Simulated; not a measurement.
# AlS (doublet): PBE0, B3LYP, BHLYP over a scan of the distance Al1–S2, 6-31G, part 3 of 3

Gaussian basis; 6-31G, all electrons in the functionals.

### Step 27. BHLYP, 2.262 Å

in.yaml

```yaml
crystal:
  periodic: [false, false, false]
  atoms:
    - {symbol: Al, position_ang: [0.000000, 0.000000, 0.000000]}
    - {symbol: S, position_ang: [0.000000, 0.000000, 2.262000]}
basis:
  gaussian: {orbitals: 6-31G}
magnetization: {spin_polarized: true, initial_magnetization: 1}
hamiltonian: {xc: {name: BHLYP}}
```

Run with:

```
$ dft run in.yaml --threads 1 --pin off --events-out ev --progress --plain --max-ram 2393MiB
```

The log of the run, cut to the lines that bear on the results:

```text
Functional definition: BHLYP
  name "BHLYP"
  cite "Becke, J. Chem. Phys. 98, 1372 (1993) doi:10.1063/1.464304"
  cite "Becke, Phys. Rev. A 38, 3098 (1988) doi:10.1103/PhysRevA.38.3098"
  cite "Lee, Yang & Parr, Phys. Rev. B 37, 785 (1988) doi:10.1103/PhysRevB.37.785"
[...]
278 factors; integrals over basis functions are off by at most 1.1e-4 eV
[...]
mean field -17430.15669589 eV, -640.5464439895 hartree, gradient 2.7e-6 eV, S^2 0.766429; 1 other end points of the search recorded, 0 dependent functions left out
reference -17430.15681590 eV, -640.5464483995 hartree; 15, 14 occupied and 11, 12 virtual orbitals, 278 factors
Total energy: -17430.15681590 eV, -640.5464483995 hartree
```

Wall time 0.63 s (1 thread of INTEL XEON PLATINUM 8581C at 2.10GHz, shared host).

From the report: ⟨S²⟩ of the determinant 0.766 (pure doublet: 0.75).

From 2.032 Å: +2.4 kJ/mol.

### Step 28. BHLYP, 2.471 Å

in.yaml, as its differences from that of step 27:

```diff
@@ -4,3 +4,3 @@
     - {symbol: Al, position_ang: [0.000000, 0.000000, 0.000000]}
-    - {symbol: S, position_ang: [0.000000, 0.000000, 2.262000]}
+    - {symbol: S, position_ang: [0.000000, 0.000000, 2.471000]}
 basis:
```

The command is unchanged.

The log of the run, cut to the lines that bear on the results:

```text
Functional definition: BHLYP
  name "BHLYP"
  cite "Becke, J. Chem. Phys. 98, 1372 (1993) doi:10.1063/1.464304"
  cite "Becke, Phys. Rev. A 38, 3098 (1988) doi:10.1103/PhysRevA.38.3098"
  cite "Lee, Yang & Parr, Phys. Rev. B 37, 785 (1988) doi:10.1103/PhysRevB.37.785"
[...]
278 factors; integrals over basis functions are off by at most 1.1e-4 eV
[...]
mean field -17430.11509117 eV, -640.5449150442 hartree, gradient 8.1e-6 eV, S^2 0.753130; 4 other end points of the search recorded, 0 dependent functions left out
reference -17430.11521594 eV, -640.5449196295 hartree; 15, 14 occupied and 11, 12 virtual orbitals, 278 factors
Total energy: -17430.11521594 eV, -640.5449196295 hartree
```

It took 1.3 s on 1 thread of INTEL XEON PLATINUM 8581C at 2.10GHz, shared host.

From the report: ⟨S²⟩ of the determinant 0.753 (pure doublet: 0.75).

From 2.032 Å: +6.4 kJ/mol.

### Step 29. BHLYP, 2.839 Å

in.yaml, as its differences from that of step 28:

```diff
@@ -4,3 +4,3 @@
     - {symbol: Al, position_ang: [0.000000, 0.000000, 0.000000]}
-    - {symbol: S, position_ang: [0.000000, 0.000000, 2.471000]}
+    - {symbol: S, position_ang: [0.000000, 0.000000, 2.839000]}
 basis:
```

Launched as before.

The log of the run, cut to the lines that bear on the results:

```text
Functional definition: BHLYP
  name "BHLYP"
  cite "Becke, J. Chem. Phys. 98, 1372 (1993) doi:10.1063/1.464304"
  cite "Becke, Phys. Rev. A 38, 3098 (1988) doi:10.1103/PhysRevA.38.3098"
  cite "Lee, Yang & Parr, Phys. Rev. B 37, 785 (1988) doi:10.1103/PhysRevB.37.785"
[...]
278 factors; integrals over basis functions are off by at most 1.2e-4 eV
[...]
mean field -17429.64787681 eV, -640.5277452333 hartree, gradient 2.3e-5 eV, S^2 0.757406; 4 other end points of the search recorded, 0 dependent functions left out
reference -17429.64800434 eV, -640.5277499196 hartree; 15, 14 occupied and 11, 12 virtual orbitals, 278 factors
Total energy: -17429.64800434 eV, -640.5277499196 hartree
```

Run time: 1.2 s. Hardware: 1 thread of INTEL XEON PLATINUM 8581C at 2.10GHz, shared host.

From the report: ⟨S²⟩ of the determinant 0.757 (pure doublet: 0.75).

From 2.032 Å: +51.5 kJ/mol.

### Step 30. BHLYP, 3.234 Å

in.yaml, as its differences from that of step 29:

```diff
@@ -4,3 +4,3 @@
     - {symbol: Al, position_ang: [0.000000, 0.000000, 0.000000]}
-    - {symbol: S, position_ang: [0.000000, 0.000000, 2.839000]}
+    - {symbol: S, position_ang: [0.000000, 0.000000, 3.234000]}
 basis:
```

Launched as before.

The log of the run, cut to the lines that bear on the results:

```text
Functional definition: BHLYP
  name "BHLYP"
  cite "Becke, J. Chem. Phys. 98, 1372 (1993) doi:10.1063/1.464304"
  cite "Becke, Phys. Rev. A 38, 3098 (1988) doi:10.1103/PhysRevA.38.3098"
  cite "Lee, Yang & Parr, Phys. Rev. B 37, 785 (1988) doi:10.1103/PhysRevB.37.785"
[...]
278 factors; integrals over basis functions are off by at most 1.3e-4 eV
[...]
mean field -17428.96258962 eV, -640.5025613934 hartree, gradient 1.3e-5 eV, S^2 0.780374; 8 other end points of the search recorded, 0 dependent functions left out
reference -17428.96272025 eV, -640.5025661941 hartree; 15, 14 occupied and 11, 12 virtual orbitals, 278 factors
Total energy: -17428.96272025 eV, -640.5025661941 hartree
```

It took 1.3 s on 1 thread of INTEL XEON PLATINUM 8581C at 2.10GHz, shared host.

From the report: ⟨S²⟩ of the determinant 0.780 (pure doublet: 0.75).

From 2.032 Å: +117.6 kJ/mol.

### Step 31. BHLYP, 3.740 Å

in.yaml, as its differences from that of step 30:

```diff
@@ -4,3 +4,3 @@
     - {symbol: Al, position_ang: [0.000000, 0.000000, 0.000000]}
-    - {symbol: S, position_ang: [0.000000, 0.000000, 3.234000]}
+    - {symbol: S, position_ang: [0.000000, 0.000000, 3.740000]}
 basis:
```

The command is unchanged.

The log of the run, cut to the lines that bear on the results:

```text
Functional definition: BHLYP
  name "BHLYP"
  cite "Becke, J. Chem. Phys. 98, 1372 (1993) doi:10.1063/1.464304"
  cite "Becke, Phys. Rev. A 38, 3098 (1988) doi:10.1103/PhysRevA.38.3098"
  cite "Lee, Yang & Parr, Phys. Rev. B 37, 785 (1988) doi:10.1103/PhysRevB.37.785"
[...]
278 factors; integrals over basis functions are off by at most 1.4e-4 eV
[...]
mean field -17428.22934906 eV, -640.4756152998 hartree, gradient 7.2e-6 eV, S^2 1.038036; 9 other end points of the search recorded, 0 dependent functions left out
reference -17428.22948441 eV, -640.4756202740 hartree; 15, 14 occupied and 11, 12 virtual orbitals, 278 factors
Total energy: -17428.22948441 eV, -640.4756202740 hartree
```

Wall time 2.8 s (1 thread of INTEL XEON PLATINUM 8581C at 2.10GHz, shared host).

From the report: ⟨S²⟩ of the determinant 1.038 (pure doublet: 0.75).

From 2.032 Å: +188.3 kJ/mol.

### Step 32. BHLYP, 4.447 Å

in.yaml, as its differences from that of step 31:

```diff
@@ -4,3 +4,3 @@
     - {symbol: Al, position_ang: [0.000000, 0.000000, 0.000000]}
-    - {symbol: S, position_ang: [0.000000, 0.000000, 3.740000]}
+    - {symbol: S, position_ang: [0.000000, 0.000000, 4.447000]}
 basis:
```

The command is unchanged.

The log of the run, cut to the lines that bear on the results:

```text
Functional definition: BHLYP
  name "BHLYP"
  cite "Becke, J. Chem. Phys. 98, 1372 (1993) doi:10.1063/1.464304"
  cite "Becke, Phys. Rev. A 38, 3098 (1988) doi:10.1103/PhysRevA.38.3098"
  cite "Lee, Yang & Parr, Phys. Rev. B 37, 785 (1988) doi:10.1103/PhysRevB.37.785"
[...]
278 factors; integrals over basis functions are off by at most 2.3e-4 eV
[...]
mean field -17427.68958002 eV, -640.4557791533 hartree, gradient 3.6e-6 eV, S^2 1.393643; 10 other end points of the search recorded, 0 dependent functions left out
reference -17427.68972586 eV, -640.4557845130 hartree; 15, 14 occupied and 11, 12 virtual orbitals, 278 factors
Total energy: -17427.68972586 eV, -640.4557845130 hartree
```

It took 2.2 s on 1 thread of INTEL XEON PLATINUM 8581C at 2.10GHz, shared host.

From the report: ⟨S²⟩ of the determinant 1.394 (pure doublet: 0.75). The determinant is far from a pure spin state, so its energy mixes those of several spin states (harmless only where they are near-degenerate, as at dissociation).

From 2.032 Å: +240.4 kJ/mol.

### Step 33. BHLYP, 5.351 Å

in.yaml, as its differences from that of step 32:

```diff
@@ -4,3 +4,3 @@
     - {symbol: Al, position_ang: [0.000000, 0.000000, 0.000000]}
-    - {symbol: S, position_ang: [0.000000, 0.000000, 4.447000]}
+    - {symbol: S, position_ang: [0.000000, 0.000000, 5.351000]}
 basis:
```

The command is unchanged.

The log of the run, cut to the lines that bear on the results:

```text
Functional definition: BHLYP
  name "BHLYP"
  cite "Becke, J. Chem. Phys. 98, 1372 (1993) doi:10.1063/1.464304"
  cite "Becke, Phys. Rev. A 38, 3098 (1988) doi:10.1103/PhysRevA.38.3098"
  cite "Lee, Yang & Parr, Phys. Rev. B 37, 785 (1988) doi:10.1103/PhysRevB.37.785"
[...]
278 factors; integrals over basis functions are off by at most 4.1e-4 eV
[...]
mean field -17427.40887537 eV, -640.4454634479 hartree, gradient 1.5e-6 eV, S^2 1.595597; 9 other end points of the search recorded, 0 dependent functions left out
reference -17427.40903204 eV, -640.4454692054 hartree; 15, 14 occupied and 11, 12 virtual orbitals, 278 factors
Total energy: -17427.40903204 eV, -640.4454692054 hartree
```

It took 2.2 s on 1 thread of INTEL XEON PLATINUM 8581C at 2.10GHz, shared host.

From the report: ⟨S²⟩ of the determinant 1.596 (pure doublet: 0.75). The determinant is far from a pure spin state, so its energy mixes those of several spin states (harmless only where they are near-degenerate, as at dissociation).

From 2.032 Å: +267.5 kJ/mol.

### Step 34. BHLYP, 6.736 Å

in.yaml, as its differences from that of step 33:

```diff
@@ -4,3 +4,3 @@
     - {symbol: Al, position_ang: [0.000000, 0.000000, 0.000000]}
-    - {symbol: S, position_ang: [0.000000, 0.000000, 5.351000]}
+    - {symbol: S, position_ang: [0.000000, 0.000000, 6.736000]}
 basis:
```

Launched as before.

The log of the run, cut to the lines that bear on the results:

```text
Functional definition: BHLYP
  name "BHLYP"
  cite "Becke, J. Chem. Phys. 98, 1372 (1993) doi:10.1063/1.464304"
  cite "Becke, Phys. Rev. A 38, 3098 (1988) doi:10.1103/PhysRevA.38.3098"
  cite "Lee, Yang & Parr, Phys. Rev. B 37, 785 (1988) doi:10.1103/PhysRevB.37.785"
[...]
278 factors; integrals over basis functions are off by at most 2.1e-4 eV
[...]
mean field -17427.29853308 eV, -640.4414084434 hartree, gradient 9.5e-6 eV, S^2 1.722880; 10 other end points of the search recorded, 0 dependent functions left out
reference -17427.29870214 eV, -640.4414146562 hartree; 15, 14 occupied and 11, 12 virtual orbitals, 278 factors
Total energy: -17427.29870214 eV, -640.4414146562 hartree
```

Run time: 4.1 s. Hardware: 1 thread of INTEL XEON PLATINUM 8581C at 2.10GHz, shared host.

From the report: ⟨S²⟩ of the determinant 1.723 (pure doublet: 0.75). The determinant is far from a pure spin state, so its energy mixes those of several spin states (harmless only where they are near-degenerate, as at dissociation).

From 2.032 Å: +278.1 kJ/mol.

### Step 35. The comparison

The yardstick is full CI for this spin, exact in this basis with these frozen cores. It comes from earlier runs at the same points. Energies in kJ/mol, counted from 2.032 Å; blanks weren't run or aren't comparable.

```csv
level,1.601 Å,1.832 Å,2.032 Å,2.262 Å,2.471 Å,2.839 Å,3.234 Å,3.740 Å,4.447 Å,5.351 Å,6.736 Å
FCI,529.1,111.5,0.0,-7.2,19.2,53.7,110.6,177.1,238.1,264.3,269.4
PBE0,487.8,95.2,0.0,6.7,31.7,77.2,144.1,217.8,273.8,303.1,317.7
B3LYP,494.6,99.3,0.0,0.8,21.7,62.7,125.0,195.4,251.9,281.7,297.5
BHLYP,485.5,94.9,0.0,2.4,6.4,51.5,117.6,188.3,240.4,267.5,278.1
```

Largest miss and mean time a point (FCI took 51 s a point; shared hosts):

| level | largest miss (kJ/mol) | where | time a point |
| --- | --- | --- | --- |
| PBE0 | +48.3 | 6.736 Å | 2.8 s |
| B3LYP | -34.5 | 1.601 Å | 2.9 s |
| BHLYP | -43.6 | 1.601 Å | 1.6 s |

### Step 36. Outcome

The summary covers parts 1 to 3.

```
             quantity                   value
span of the FCI curve            536.3 kJ/mol
   largest miss, PBE0  +48.3 kJ/mol (6.736 Å)
  largest miss, B3LYP  -34.5 kJ/mol (1.601 Å)
  largest miss, BHLYP  -43.6 kJ/mol (1.601 Å)
```

**Reading.** Of the functionals, B3LYP keep the smallest largest miss at the points compared (at most 34.5 kJ/mol) and PBE0 strays most (48.3 kJ/mol, at 6.736 Å). PBE0, B3LYP, BHLYP clearly break the spin symmetry at some points (⟨S²⟩ up to 0.97 above the pure value), so energy there is bought with a mixed spin. Functionals and the yardstick converge differently with the basis, so part of each miss in 6-31G is the basis.

Hardware used for the timed runs behind this: one thread of Intel Xeon Platinum 8581C. The machines were shared with other jobs. The program was a development build.
